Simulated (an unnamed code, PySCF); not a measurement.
Gas-phase enthalpy of formation at 298 K, by the atomisation route, of C=C1CC1 (SMILES; C4H6). Structures are relaxed separately at B3LYP-D3(BJ)/def2-TZVP in the unnamed code. Correlated levels leave the core frozen unless marked. UHF or UKS for open shells. Spin-orbit coupling is left out. Non-relativistic. CBS(X,Y): correlation extrapolated as X^-3; Hartree-Fock from the larger set. The bracket is a focal-point correction in the basis named. Thermal terms are rigid-rotor harmonic-oscillator values from B3LYP-D3(BJ) frequencies (PySCF) at 298.15 K and 1 atm. 1 Eh = 627.5095 kcal/mol.

| species | count | E, RI-MP2/CBS(cc-pVTZ,cc-pVQZ)+[CCSD(T)-MP2]/cc-pVTZ (unnamed code) (Eh) | E, PBE/def2-TZVPD (unnamed code) (Eh) | measured ΔHf at 0 K (kcal/mol) | H(298) - H(0) of the element (kcal/mol) |
|---|---|---|---|---|---|
| C=C1CC1 | 1 | -155.74370 | -155.80402 | - | - |
| C atom | 4 | -37.79136 | -37.79605 | 169.98 | 0.25 |
| H atom | 6 | -0.49995 | -0.49962 | 51.63 | 1.01 |

Molecule: zero-point energy 53.31, H(298) - H(0) 3.27 kcal/mol. The route leaves out scalar relativity and anharmonic zero-point terms, the atoms' spin-orbit terms, and in the frozen-core level the core correlation. Atomic data: G2/97 table in ASE.

**Question.** Work out De, D0 and ΔHf at 0 and 298 K at both levels, and their errors against the measured value.

**Answer.** 
The atoms' values sum to 989.70 (0 K) and 7.06 (thermal), in kcal/mol.
- RI-MP2/CBS(cc-pVTZ,cc-pVQZ)+[CCSD(T)-MP2]/cc-pVTZ: De = 990.56; D0 = 990.56 - 53.31 = 937.25; ΔHf(0 K) = 989.70 - 937.25 = 52.45; ΔHf(298 K) = 52.45 + 3.27 - 7.06 = 48.66; error +0.8.
- PBE/def2-TZVPD: De = 1017.88; D0 = 1017.88 - 53.31 = 964.57; ΔHf(0 K) = 989.70 - 964.57 = 25.13; ΔHf(298 K) = 25.13 + 3.27 - 7.06 = 21.34; error -26.6.
Measured: 47.9 kcal/mol (G2/97 table in ASE (Curtiss et al.)). This is an older compilation, not checked against later work.
